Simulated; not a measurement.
# C6H5 radical: a spread of methods and bases

How do the results and run time of C6H5 radical respond when the settings are drawn wide?

The runs use an electronic-structure code, Gaussian basis; the settings change from run to run.

## 1. The relaxed structure

The structure was relaxed beforehand with PBE0-D4 in a triple-zeta def2 set.

SMILES `[c]1ccccc1`, 11 atoms, charge 0, spin multiplicity 2.

Atoms are counted from 1 here; the program's logs count them from 0.

Bond lengths: C1–C2 1.368 Å, C1–C6 1.368 Å, C2–C3 1.395 Å, C2–H7 1.084 Å, C3–C4 1.388 Å, C3–H8 1.085 Å, C4–C5 1.388 Å, C4–H9 1.084 Å, C5–C6 1.395 Å, C5–H10 1.085 Å, C6–H11 1.084 Å. Angles: C2–C1–C6 126.0°, C1–C2–C3 116.5°, C1–C2–H7 122.4°, C3–C2–H7 121.1°, C2–C3–C4 120.2°, C2–C3–H8 119.7°, C4–C3–H8 120.1°, C3–C4–C5 120.7°, C3–C4–H9 119.7°, C5–C4–H9 119.7°, C4–C5–C6 120.2°, C4–C5–H10 120.1°, C6–C5–H10 119.7°, C1–C6–C5 116.5°, C1–C6–H11 122.4°, C5–C6–H11 121.1°.

Coordinates:

```xyz
11

C    -0.2560   -0.8143   -1.2912
C     0.2466   -1.5013   -0.2199
C     0.4785   -0.7614    0.9396
C     0.2014    0.5987    0.9669
C    -0.3082    1.2405   -0.1537
C    -0.5484    0.5220   -1.3249
H     0.4576   -2.5639   -0.2579
H     0.8765   -1.2540    1.8204
H     0.3847    1.1653    1.8725
H    -0.5215    2.3037   -0.1226
H    -0.9460    1.0078   -2.2086
```

## 2. B2GP-PLYP/def2-mTZVPP

Options: charge +1, multiplicity 1, finite nuclei.

Contents of in.yaml:

```yaml
crystal:
  periodic: [false, false, false]
  atoms:
    - {symbol: C, position_ang: [-0.255971, -0.814266, -1.291159]}
    - {symbol: C, position_ang: [0.246625, -1.501308, -0.219940]}
    - {symbol: C, position_ang: [0.478499, -0.761404, 0.939628]}
    - {symbol: C, position_ang: [0.201422, 0.598716, 0.966940]}
    - {symbol: C, position_ang: [-0.308159, 1.240517, -0.153713]}
    - {symbol: C, position_ang: [-0.548409, 0.521951, -1.324938]}
    - {symbol: H, position_ang: [0.457558, -2.563924, -0.257939]}
    - {symbol: H, position_ang: [0.876517, -1.254033, 1.820419]}
    - {symbol: H, position_ang: [0.384741, 1.165291, 1.872466]}
    - {symbol: H, position_ang: [-0.521520, 2.303723, -0.122626]}
    - {symbol: H, position_ang: [-0.946003, 1.007838, -2.208639]}
basis:
  gaussian: {orbitals: def2-mTZVPP, nuclear_model: gaussian}
total_charge: 1
hamiltonian: {xc: {name: B2GP-PLYP}}
output: {forces: true}
```

Command:

```sh
$ dft run in.yaml --threads 2 --pin off --events-out ev --progress --plain --max-ram 32768MiB --backend cpu
```

Log, cut to the lines that bear on the results:

```text
Functional definition: B2GP-PLYP
  name "B2GP-PLYP"
  cite "Karton, Tarnopolsky, Lamère, Schatz & Martin, J. Phys. Chem. A 112, 12868 (2008) doi:10.1021/jp801805p"
  cite "Becke, Phys. Rev. A 38, 3098 (1988) doi:10.1103/PhysRevA.38.3098"
  cite "Lee, Yang & Parr, Phys. Rev. B 37, 785 (1988) doi:10.1103/PhysRevB.37.785"
[...]
1294 factors; integrals over basis functions are off by at most 1.1e-3 eV
[...]
mean field -6276.52849893 eV, -230.6581679518 hartree, gradient 6.9e-6 eV, S^2 0.000000; 0 other end points of the search recorded, 0 dependent functions left out; unrestricted orbitals would lower it
6 core orbitals not correlated: weight in the atoms' cores, before any rotation towards them, 1.000 or more for the frozen orbitals, at most 0.000 for the correlated occupied ones
reference -6276.52860805 eV, -230.6581719621 hartree; 14, 14 occupied and 119, 119 virtual orbitals, 1294 factors
second order -25.11372592 eV of doubles, -0.00000000 eV of singles
[...]
Total energy: -6285.56954938 eV, -230.9904204278 hartree
Atom 0 at    -0.255971    -0.814266    -1.291159 Å, force     1.043148     3.222016     5.149074 eV/Å
Atom 1 at     0.246625    -1.501308    -0.219940 Å, force    -0.370068    -2.573001    -2.727372 eV/Å
Atom 2 at     0.478499    -0.761404     0.939628 Å, force    -0.145847     1.319345     0.394868 eV/Å
Atom 3 at     0.201422     0.598716     0.966940 Å, force    -0.031952    -0.097992    -0.156345 eV/Å
Atom 4 at    -0.308159     1.240517    -0.153713 Å, force     0.482397    -0.278993     1.267823 eV/Å
Atom 5 at    -0.548409     0.521951    -1.324938 Å, force    -0.877609    -1.281478    -3.432683 eV/Å
Atom 6 at     0.457558    -2.563924    -0.257939 Å, force     0.075832    -0.008705     0.221527 eV/Å
Atom 7 at     0.876517    -1.254033     1.820419 Å, force    -0.042328    -0.307044    -0.320188 eV/Å
Atom 8 at     0.384741     1.165291     1.872466 Å, force    -0.018259    -0.056986    -0.091315 eV/Å
Atom 9 at    -0.521520     2.303723    -0.122626 Å, force    -0.104884    -0.148004    -0.407077 eV/Å
Atom 10 at    -0.946003     1.007838    -2.208639 Å, force    -0.010430     0.210843     0.101687 eV/Å
Dipole moment:    -0.050503    -0.155969    -0.249244 e Å
```

It took 8.5 s on 2 threads of AMD EPYC 7R13, shared host; peak memory 0.53 GiB.

Largest force 6.163 eV/Å.

## 3. revPBE/ANO-RCC-VTZP

This run has multiplicity 4, restricted open-shell orbitals.

in.yaml, as its differences from that of step 2:

```diff
@@ -15,5 +15,5 @@
 basis:
-  gaussian: {orbitals: def2-mTZVPP, nuclear_model: gaussian}
-total_charge: 1
-hamiltonian: {xc: {name: B2GP-PLYP}}
+  gaussian: {orbitals: ANO-RCC-VTZP}
+magnetization: {spin_polarized: false, initial_magnetization: 3}
+hamiltonian: {xc: {name: revPBE}}
 output: {forces: true}
```

Same command.

Log, cut to the lines that bear on the results:

```text
Functional definition: revPBE
  name "revPBE"
  cite "Zhang & Yang, Phys. Rev. Lett. 80, 890 (1998) doi:10.1103/PhysRevLett.80.890"
  cite "Perdew, Burke & Ernzerhof, Phys. Rev. Lett. 77, 3865 (1996) doi:10.1103/PhysRevLett.77.3865"
[...]
1533 factors; their error is unknown
[...]
mean field -6299.85471442 eV, -231.5153905600 hartree, gradient 9.2e-6 eV, S^2 3.750000; 10 other end points of the search recorded, 0 dependent functions left out
[...]
reference -6299.85479330 eV, -231.5153934589 hartree; 22, 19 occupied and 228, 231 virtual orbitals, 1533 factors
Total energy: -6299.85479330 eV, -231.5153934589 hartree
Relativity: scalar
Atom 0 at    -0.255971    -0.814266    -1.291159 Å, force    -1.614085     3.108733    -2.872175 eV/Å
Atom 1 at     0.246625    -1.501308    -0.219940 Å, force     0.625637    -3.614751    -0.404181 eV/Å
Atom 2 at     0.478499    -0.761404     0.939628 Å, force     0.428830     3.149646     3.266138 eV/Å
Atom 3 at     0.201422     0.598716     0.966940 Å, force     1.495254    -2.986044     2.594500 eV/Å
Atom 4 at    -0.308159     1.240517    -0.153713 Å, force    -0.654367     3.504138     0.248175 eV/Å
Atom 5 at    -0.548409     0.521951    -1.324938 Å, force    -0.353111    -3.220273    -3.083826 eV/Å
Atom 6 at     0.457558    -2.563924    -0.257939 Å, force     0.043353    -0.218403    -0.007822 eV/Å
Atom 7 at     0.876517    -1.254033     1.820419 Å, force     0.081450    -0.038224     0.219777 eV/Å
Atom 8 at     0.384741     1.165291     1.872466 Å, force     0.067775     0.057634     0.238568 eV/Å
Atom 9 at    -0.521520     2.303723    -0.122626 Å, force    -0.039748     0.213117     0.015236 eV/Å
Atom 10 at    -0.946003     1.007838    -2.208639 Å, force    -0.080988     0.044428    -0.214389 eV/Å
Dipole moment:     0.038013     0.078880     0.163445 e Å
```

Wall time 80 s (2 threads of AMD EPYC 7R13, shared host); peak memory 1.3 GiB.

Largest force 4.558 eV/Å, dipole 0.89 D.

## 4. B2GP-PLYP/def2-mTZVPP

in.yaml, as its differences from that of step 3:

```diff
@@ -15,5 +15,4 @@
 basis:
-  gaussian: {orbitals: ANO-RCC-VTZP}
-magnetization: {spin_polarized: false, initial_magnetization: 3}
-hamiltonian: {xc: {name: revPBE}}
-output: {forces: true}
+  gaussian: {orbitals: def2-mTZVPP}
+magnetization: {spin_polarized: true, initial_magnetization: 1}
+hamiltonian: {xc: {name: B2GP-PLYP}}
```

The command is unchanged.

Log, cut to the lines that bear on the results:

```text
Functional definition: B2GP-PLYP
  name "B2GP-PLYP"
  cite "Karton, Tarnopolsky, Lamère, Schatz & Martin, J. Phys. Chem. A 112, 12868 (2008) doi:10.1021/jp801805p"
  cite "Becke, Phys. Rev. A 38, 3098 (1988) doi:10.1103/PhysRevA.38.3098"
  cite "Lee, Yang & Parr, Phys. Rev. B 37, 785 (1988) doi:10.1103/PhysRevB.37.785"
[...]
1294 factors; integrals over basis functions are off by at most 1.1e-3 eV
[...]
mean field -6285.69835811 eV, -230.9951540611 hartree, gradient 8.7e-6 eV, S^2 0.802638; 2 other end points of the search recorded, 0 dependent functions left out
6 core orbitals not correlated: weight in the atoms' cores, before any rotation towards them, 1.000 or more for the frozen orbitals, at most 0.000 for the correlated occupied ones
reference -6285.69847802 eV, -230.9951584678 hartree; 15, 14 occupied and 118, 119 virtual orbitals, 1294 factors
second order -24.76039057 eV of doubles, -0.00000000 eV of singles
Total energy: -6294.61221863 eV, -231.3227323931 hartree
```

Run time: 6.5 s. Hardware: 2 threads of AMD EPYC 7R13, shared host; peak memory 0.38 GiB.

⟨S²⟩ 0.803.

## 5. RPA/cc-pVTZ

This run has a grid of angular degree 23, the search for lower states set to light.

in.yaml, as its differences from that of step 4:

```diff
@@ -15,4 +15,6 @@
 basis:
-  gaussian: {orbitals: def2-mTZVPP}
+  gaussian: {orbitals: cc-pVTZ, final_grid: {core_spheres: 8, valence_spheres: 7, degree: 23}}
 magnetization: {spin_polarized: true, initial_magnetization: 1}
-hamiltonian: {xc: {name: B2GP-PLYP}}
+hamiltonian: {xc: {name: HF}}
+correlation: {method: rpa}
+scf: {lower_state_search: light}
```

The command is unchanged.

Log:

```text
Functional definition: HF
  name "HF"
  cite "Fock, Z. Phys. 61, 126 (1930) doi:10.1007/BF01340294"
  parent pbe
  exchange = exact_x
  correlation = 0
1443 factors; integrals over basis functions are off by at most 1.1e-3 eV
mean field evaluation 1: about -6258.0602 eV, gradient 2.4e1 eV
mean field evaluation 2: about -6258.0651 eV, gradient 2.4e1 eV
mean field evaluation 4: about -6261.9970 eV, gradient 3.7e0 eV
mean field evaluation 8: about -6262.1592 eV, gradient 5.5e-1 eV
mean field evaluation 16: about -6262.3637 eV, gradient 1.0e-6 eV
mean field -6262.36370296 eV, -230.1376213012 hartree, gradient 3.0e-6 eV, S^2 1.318094; 1 other end points of the search recorded, 0 dependent functions left out
6 core orbitals not correlated: weight in the atoms' cores, before any rotation towards them, 1.000 or more for the frozen orbitals, at most 0.000 for the correlated occupied ones
reference -6262.36370296 eV, -230.1376213012 hartree; 15, 14 occupied and 229, 230 virtual orbitals, 1443 factors
Total energy: -6290.51483351 eV, -231.1721562672 hartree
```

Wall time 15 s (2 threads of AMD EPYC 7R13, shared host); peak memory 0.7 GiB.

⟨S²⟩ 1.318. The spin excess of 0.57 shows a contaminated determinant.

## 6. PBE0/cc-pVTZ

Set apart from the defaults: restricted open-shell orbitals, D3(BJ) with three-body dispersion.

in.yaml, as its differences from that of step 5:

```diff
@@ -15,6 +15,5 @@
 basis:
-  gaussian: {orbitals: cc-pVTZ, final_grid: {core_spheres: 8, valence_spheres: 7, degree: 23}}
-magnetization: {spin_polarized: true, initial_magnetization: 1}
-hamiltonian: {xc: {name: HF}}
-correlation: {method: rpa}
-scf: {lower_state_search: light}
+  gaussian: {orbitals: cc-pVTZ}
+magnetization: {spin_polarized: false, initial_magnetization: 1}
+hamiltonian: {xc: {name: PBE0}, dispersion: d3bjatm}
+output: {forces: true}
```

The command is unchanged.

Log, cut to the lines that bear on the results:

```text
Functional definition: PBE0
  name "PBE0"
  cite "Adamo & Barone, J. Chem. Phys. 110, 6158 (1999) doi:10.1063/1.478522"
  cite "Perdew, Burke & Ernzerhof, Phys. Rev. Lett. 77, 3865 (1996) doi:10.1103/PhysRevLett.77.3865"
  parent pbe
[...]
1338 factors; their error is unknown
[...]
mean field -6295.45730211 eV, -231.3537886383 hartree, gradient 3.4e-5 eV, S^2 0.750000; 0 other end points of the search recorded, 0 dependent functions left out
[...]
reference -6295.45732779 eV, -231.3537895820 hartree; 21, 20 occupied and 229, 230 virtual orbitals, 1338 factors
Total energy: -6295.69419173 eV, -231.3624941711 hartree
Atom 0 at    -0.255971    -0.814266    -1.291159 Å, force    -0.001420    -0.004639    -0.007403 eV/Å
Atom 1 at     0.246625    -1.501308    -0.219940 Å, force     0.001761    -0.008887    -0.001039 eV/Å
Atom 2 at     0.478499    -0.761404     0.939628 Å, force     0.007357    -0.004323     0.019712 eV/Å
Atom 3 at     0.201422     0.598716     0.966940 Å, force     0.002436     0.008137     0.013240 eV/Å
Atom 4 at    -0.308159     1.240517    -0.153713 Å, force    -0.002363     0.020502     0.006222 eV/Å
Atom 5 at    -0.548409     0.521951    -1.324938 Å, force    -0.003333     0.003543    -0.007744 eV/Å
Atom 6 at     0.457558    -2.563924    -0.257939 Å, force    -0.006487     0.026977    -0.002109 eV/Å
Atom 7 at     0.876517    -1.254033     1.820419 Å, force    -0.009145     0.011558    -0.020181 eV/Å
Atom 8 at     0.384741     1.165291     1.872466 Å, force    -0.004070    -0.013103    -0.021172 eV/Å
Atom 9 at    -0.521520     2.303723    -0.122626 Å, force     0.005029    -0.024499    -0.000530 eV/Å
Atom 10 at    -0.946003     1.007838    -2.208639 Å, force     0.010236    -0.015267     0.021005 eV/Å
Dipole moment:     0.030148     0.093173     0.148910 e Å
```

Run time: 8 s. Hardware: 2 threads of AMD EPYC 7R13, shared host; peak memory 0.82 GiB.

Largest force 0.028 eV/Å, dipole 0.86 D.

[end of part 1 of 2]
